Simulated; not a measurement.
# CH3+ (singlet): correlated methods under varied settings at scale of all distances = 1.520, part 2 of 2

Gaussian basis; the settings change from run to run. The steps go on from the part before.

### Step 7. CCSDT(Q) on RHF/cc-pVDZ

Contents of in.yaml:

```yaml
crystal:
  periodic: [false, false, false]
  atoms:
    - {symbol: C, position_ang: [0.000000, 0.000000, 0.000000]}
    - {symbol: H, position_ang: [1.661591, 0.021124, -0.000355]}
    - {symbol: H, position_ang: [-0.849090, 1.428411, -0.004260]}
    - {symbol: H, position_ang: [-0.812501, -1.449535, 0.004614]}
basis:
  gaussian: {orbitals: cc-pVDZ}
total_charge: 1
magnetization: {spin_polarized: false}
hamiltonian: {pseudopotentials: {relativity: scalar}}
correlation: {method: ccsdt_q, electrons: outside_noble_gas}
accuracy: high
```

On the command line:

```
> dft run in.yaml --threads 1 --pin off --events-out ev --progress --plain --max-ram 2393MiB
```

The log of the run:

```text
Functional definition: HF
  name "HF"
  cite "Fock, Z. Phys. 61, 126 (1930) doi:10.1007/BF01340294"
  parent pbe
  exchange = exact_x
  correlation = 0
572 factors; integrals over basis functions are off by at most 3.2e-9 eV
mean field evaluation 1: about -1060.1069 eV, gradient 1.0e1 eV
mean field evaluation 2: about -1060.1068 eV, gradient 1.0e1 eV
mean field evaluation 4: about -1060.4872 eV, gradient 1.0e0 eV
mean field evaluation 8: about -1060.4925 eV, gradient 7.1e-7 eV
mean field evaluation 16: about -1060.4924 eV, gradient 1.2e-1 eV
mean field -1060.49248738 eV, -38.9723800836 hartree, gradient 6.1e-9 eV, S^2 0.000000; 0 other end points of the search recorded, 0 dependent functions left out
1 core orbitals not correlated: weight in the atoms' cores, before any rotation towards them, 1.000 or more for the frozen orbitals, at most 0.000 for the correlated occupied ones
reference -1060.49248738 eV, -38.9723800836 hartree; 3, 3 occupied and 25, 25 virtual orbitals, 572 factors
second order -3.70353114 eV of doubles, -0.00000000 eV of singles
cycle   1  -4.25173280 eV  change   -5.5e-1 eV  update   8.0e-2
cycle   2  -4.76321507 eV  change   -5.1e-1 eV  update   4.2e-2
cycle   3  -4.81399185 eV  change   -5.1e-2 eV  update   1.3e-2
cycle   4  -4.81938008 eV  change   -5.4e-3 eV  update   5.2e-3
cycle   5  -4.82336674 eV  change   -4.0e-3 eV  update   1.9e-3
cycle   6  -4.82447884 eV  change   -1.1e-3 eV  update   8.4e-4
cycle   7  -4.82430527 eV  change    1.7e-4 eV  update   2.7e-4
cycle   8  -4.82456211 eV  change   -2.6e-4 eV  update   1.2e-4
cycle   9  -4.82441415 eV  change    1.5e-4 eV  update   4.5e-5
cycle  10  -4.82438784 eV  change    2.6e-5 eV  update   1.3e-5
cycle  11  -4.82440021 eV  change   -1.2e-5 eV  update   4.5e-6
cycle  12  -4.82439997 eV  change    2.4e-7 eV  update   1.4e-6
cycle  13  -4.82439939 eV  change    5.8e-7 eV  update   6.2e-7
cycle  14  -4.82439847 eV  change    9.2e-7 eV  update   2.4e-7
cycle  15  -4.82439858 eV  change   -1.0e-7 eV  update   9.2e-8
cycle  16  -4.82439864 eV  change   -6.5e-8 eV  update   3.9e-8
cycle  17  -4.82439868 eV  change   -4.3e-8 eV  update   3.5e-8
cycle  18  -4.82439864 eV  change    4.7e-8 eV  update   3.1e-8
cycle  19  -4.82439862 eV  change    2.1e-8 eV  update   1.3e-8
cycle  20  -4.82439861 eV  change    4.4e-9 eV  update   4.5e-9
cycle  21  -4.82439861 eV  change    3.3e-9 eV  update   1.8e-9
cycle  22  -4.82439861 eV  change   -1.6e-9 eV  update  8.8e-10
cycle  23  -4.82439861 eV  change   8.0e-10 eV  update  4.1e-10
cycle  24  -4.82439861 eV  change   3.2e-10 eV  update  1.6e-10
perturbative correction -0.01132947 eV, -0.0004163502 hartree
Total energy: -1065.32821546 eV, -39.1500898126 hartree
Relativity: scalar
```

Wall time 1.2 s (1 thread of Arm Neoverse V1, shared host).

From the report: correlation -4.8357 eV; T1 0.018; largest double amplitude 0.11.

### Step 8. FCI/6-31G

Edit in.yaml of step 7 so:

```diff
@@ -8,7 +8,4 @@
 basis:
-  gaussian: {orbitals: cc-pVDZ}
+  gaussian: {orbitals: 6-31G}
 total_charge: 1
-magnetization: {spin_polarized: false}
-hamiltonian: {pseudopotentials: {relativity: scalar}}
-correlation: {method: ccsdt_q, electrons: outside_noble_gas}
-accuracy: high
+correlation: {method: fci, electrons: valence}
```

The command is unchanged.

The log of the run:

```text
Functional definition: HF
  name "HF"
  cite "Fock, Z. Phys. 61, 126 (1930) doi:10.1007/BF01340294"
  parent pbe
  exchange = exact_x
  correlation = 0
342 factors; integrals over basis functions are off by at most 2.1e-8 eV
mean field evaluation 1: about -1059.2322 eV, gradient 8.6e0 eV
mean field evaluation 2: about -1059.2304 eV, gradient 8.6e0 eV
mean field evaluation 4: about -1059.5032 eV, gradient 9.1e-1 eV
mean field evaluation 8: about -1059.5081 eV, gradient 7.4e-7 eV
mean field -1059.50811308 eV, -38.9362049954 hartree, gradient 7.0e-6 eV, S^2 0.000000; 0 other end points of the search recorded, 0 dependent functions left out
1 core orbitals not correlated: weight in the atoms' cores, before any rotation towards them, 1.000 or more for the frozen orbitals, at most 0.000 for the correlated occupied ones
reference -1059.50811308 eV, -38.9362049954 hartree; 3, 3 occupied and 11, 11 virtual orbitals, 342 factors
state -1063.33977287 eV, -39.0770158956 hartree
Total energy: -1063.33977287 eV, -39.0770158956 hartree
```

It took 0.69 s on 1 thread of Arm Neoverse V1, shared host.

From the report: 35,664 determinants, symmetry A1.

### Step 9. CCSDTQ/6-31G

Edit in.yaml of step 8 so:

```diff
@@ -10,2 +10,4 @@
 total_charge: 1
-correlation: {method: fci, electrons: valence}
+magnetization: {spin_polarized: true, initial_magnetization: 0}
+hamiltonian: {xc: {name: PBE0}}
+correlation: {method: ccsdtq, electrons: valence}
```

Same command.

The log of the run:

```text
Functional definition: PBE0
  name "PBE0"
  cite "Adamo & Barone, J. Chem. Phys. 110, 6158 (1999) doi:10.1063/1.478522"
  cite "Perdew, Burke & Ernzerhof, Phys. Rev. Lett. 77, 3865 (1996) doi:10.1103/PhysRevLett.77.3865"
  parent pbe
  parameter a = 0.25
  parameter kappa = 0.804
  parameter beta = 0.06672455060314922
  exchange = (1 - a)*pbe_x(kappa = kappa, mu = beta*pi^2/3) + a*exact_x
  correlation = pbe_c(beta = beta)
342 factors; integrals over basis functions are off by at most 2.1e-8 eV
mean field evaluation 1: about -1062.3026 eV, gradient 2.3e1 eV
mean field evaluation 2: about -1062.2985 eV, gradient 2.3e1 eV
mean field evaluation 4: about -1065.8439 eV, gradient 1.7e0 eV
mean field evaluation 8: about -1065.8669 eV, gradient 2.2e-2 eV
mean field -1065.86692703 eV, -39.1698870978 hartree, gradient 2.5e-7 eV, S^2 0.000000; 0 other end points of the search recorded, 0 dependent functions left out
1 core orbitals not correlated: weight in the atoms' cores, before any rotation towards them, 1.000 or more for the frozen orbitals, at most 0.000 for the correlated occupied ones
reference -1059.36954912 eV, -38.9311128636 hartree; 3, 3 occupied and 11, 11 virtual orbitals, 342 factors
second order -2.85997863 eV of doubles, -0.10689665 eV of singles
cycle   1  -3.40825785 eV  change   -4.5e-1 eV  update   8.2e-2
cycle   2  -3.89455511 eV  change   -4.9e-1 eV  update   4.4e-2
cycle   3  -3.94427709 eV  change   -5.0e-2 eV  update   1.3e-2
cycle   4  -3.95212264 eV  change   -7.8e-3 eV  update   5.6e-3
cycle   5  -3.95903769 eV  change   -6.9e-3 eV  update   1.7e-3
cycle   6  -3.95878777 eV  change    2.5e-4 eV  update   6.6e-4
cycle   7  -3.95903643 eV  change   -2.5e-4 eV  update   2.5e-4
cycle   8  -3.95916438 eV  change   -1.3e-4 eV  update   9.8e-5
cycle   9  -3.95907554 eV  change    8.9e-5 eV  update   4.1e-5
cycle  10  -3.95905133 eV  change    2.4e-5 eV  update   1.3e-5
cycle  11  -3.95904978 eV  change    1.6e-6 eV  update   5.1e-6
cycle  12  -3.95905402 eV  change   -4.2e-6 eV  update   2.0e-6
cycle  13  -3.95905567 eV  change   -1.7e-6 eV  update   5.8e-7
cycle  14  -3.95905574 eV  change   -6.7e-8 eV  update   2.0e-7
Total energy: -1063.32860485 eV, -39.0766054783 hartree
```

Run time: 8.5 s. Hardware: 1 thread of Arm Neoverse V1, shared host.

From the report: ⟨S²⟩ of the determinant 0.000 (pure singlet: 0.00); correlation -3.9591 eV; T1 0.016; largest double amplitude 0.12. The orbitals are Kohn-Sham ones, so correlation energy and T1 don't compare with those on Hartree-Fock orbitals.

### Step 10. CCSDT(Q)/B/def2-SVP

Edit in.yaml of step 9 so:

```diff
@@ -8,6 +8,7 @@
 basis:
-  gaussian: {orbitals: 6-31G}
+  gaussian: {orbitals: def2-SVP}
 total_charge: 1
 magnetization: {spin_polarized: true, initial_magnetization: 0}
-hamiltonian: {xc: {name: PBE0}}
-correlation: {method: ccsdtq, electrons: valence}
+hamiltonian: {xc: {name: r2SCAN}}
+correlation: {method: ccsdt_q_b, electrons: outside_noble_gas}
+output: {forces: true}
```

Same command.

The log of the run:

```text
Functional definition: r2SCAN
  name "r2SCAN"
  cite "Furness, Kaplan, Ning, Perdew & Sun, J. Phys. Chem. Lett. 11, 8208 (2020) doi:10.1021/acs.jpclett.0c02405"
  cite "Furness, Kaplan, Ning, Perdew & Sun, J. Phys. Chem. Lett. 11, 9248 (2020) doi:10.1021/acs.jpclett.0c03077"
  parent r2scan
  parameter k0 = 0.174
  parameter k1 = 0.065
  parameter a1 = 4.9479
  exchange = r2scan_x(k0 = k0, k1 = k1, a1 = a1)
  correlation = r2scan_c
524 factors; integrals over basis functions are off by at most 2.0e-7 eV
mean field evaluation 1: about -1060.8895 eV, gradient 2.7e1 eV
mean field evaluation 2: about -1060.8877 eV, gradient 2.7e1 eV
mean field evaluation 4: about -1065.9257 eV, gradient 3.1e0 eV
mean field evaluation 8: about -1066.0094 eV, gradient 3.2e-2 eV
mean field evaluation 16: about -1064.5558 eV, gradient 7.9e0 eV
mean field -1066.00941311 eV, -39.1751233646 hartree, gradient 5.4e-6 eV, S^2 0.000000; 2 other end points of the search recorded, 0 dependent functions left out
1 core orbitals not correlated: weight in the atoms' cores, before any rotation towards them, 1.000 or more for the frozen orbitals, at most 0.000 for the correlated occupied ones
reference -1058.85853849 eV, -38.9123335696 hartree; 3, 3 occupied and 25, 25 virtual orbitals, 524 factors
second order -3.82186151 eV of doubles, -0.16348643 eV of singles
cycle   1  -4.39585906 eV  change   -4.1e-1 eV  update   7.8e-2
cycle   2  -4.81359264 eV  change   -4.2e-1 eV  update   4.0e-2
cycle   3  -4.92504535 eV  change   -1.1e-1 eV  update   1.5e-2
cycle   4  -4.92181950 eV  change    3.2e-3 eV  update   4.9e-3
cycle   5  -4.92702744 eV  change   -5.2e-3 eV  update   1.7e-3
cycle   6  -4.92864901 eV  change   -1.6e-3 eV  update   8.1e-4
cycle   7  -4.92818395 eV  change    4.7e-4 eV  update   2.3e-4
cycle   8  -4.92853240 eV  change   -3.5e-4 eV  update   1.1e-4
cycle   9  -4.92850993 eV  change    2.2e-5 eV  update   4.0e-5
cycle  10  -4.92846644 eV  change    4.3e-5 eV  update   1.3e-5
cycle  11  -4.92847833 eV  change   -1.2e-5 eV  update   4.9e-6
cycle  12  -4.92848025 eV  change   -1.9e-6 eV  update   1.5e-6
cycle  13  -4.92848143 eV  change   -1.2e-6 eV  update   6.0e-7
cycle  14  -4.92848010 eV  change    1.3e-6 eV  update   2.7e-7
cycle  15  -4.92848022 eV  change   -1.2e-7 eV  update   8.4e-8
perturbative correction -0.01143208 eV, -0.0004201210 hartree
the calculation of the forces begins
Total energy: -1063.79845079 eV, -39.0938719982 hartree
Atom 0 at     0.000000     0.000000     0.000000 Å, force    -0.000001    -0.000000    -0.000000 eV/Å
Atom 1 at     1.661591     0.021124    -0.000355 Å, force    -4.539744    -0.057714     0.000969 eV/Å
Atom 2 at    -0.849090     1.428411    -0.004260 Å, force     2.319857    -3.902659     0.011638 eV/Å
Atom 3 at    -0.812501    -1.449535     0.004614 Å, force     2.219889     3.960373    -0.012607 eV/Å
Dipole moment:     0.000000    -0.000000    -0.000000 e Å
```

It took 20 s on 1 thread of Arm Neoverse V1, shared host; peak memory 0.36 GiB.

From the report: ⟨S²⟩ of the determinant 0.000 (pure singlet: 0.00); correlation -4.9399 eV; T1 0.014; largest double amplitude 0.11. The orbitals are Kohn-Sham ones, so correlation energy and T1 don't compare with those on Hartree-Fock orbitals.

### Step 11. The runs in one table

Where basis and cores are those of an earlier FCI/cc-pVDZ run (-1064.9465 eV), and the state is the same kind, the miss against it is given. † marks a result that the program doubts.

```
                                   level         correlated  functions  energy (eV)  from FCI (meV)    time
                     CCSD on UHF/6-31G †                all         15   -1063.2233                  0.39 s
       BCCD/def2-SVP (on B3LYP orbitals)                all         29   -1063.6470                  0.81 s
              NEVPT4(SD)(4,2)/def2-SVP †  outside noble gas         29   -1063.4392                  0.27 s
               CCSDT(Q)/B on RHF/cc-pVDZ  outside noble gas         29   -1064.9442             2.3  0.96 s
               NEVPT4(SD)(2,2)/cc-pVDZ †            valence         29   -1064.7759                   0.6 s
CCSDT(Q) on RHF/cc-pVDZ (relativity set)  outside noble gas         29   -1065.3282                   1.2 s
                               FCI/6-31G            valence         15   -1063.3398                  0.69 s
         CCSDTQ/6-31G (on PBE0 orbitals)            valence         15   -1063.3286                   8.5 s
CCSDT(Q)/B/def2-SVP (on r2SCAN orbitals)  outside noble gas         29   -1063.7985                    20 s
```

### Step 12. Results

The summary covers parts 1 to 2.

| quantity | value |
| --- | --- |
| runs | 9 |
| quickest | NEVPT4(SD)(4,2)/def2-SVP †, 0.27 s |
| slowest | CCSDT(Q)/B/def2-SVP (on r2SCAN orbitals), 20 s |

What this shows: Total energies in different bases, with other cores or another treatment of relativity can't be set against each other. CCSDT(Q)/B/def2-SVP (on r2SCAN orbitals) took 74 times as long as NEVPT4(SD)(4,2)/def2-SVP †; the jobs differ in more than the method.
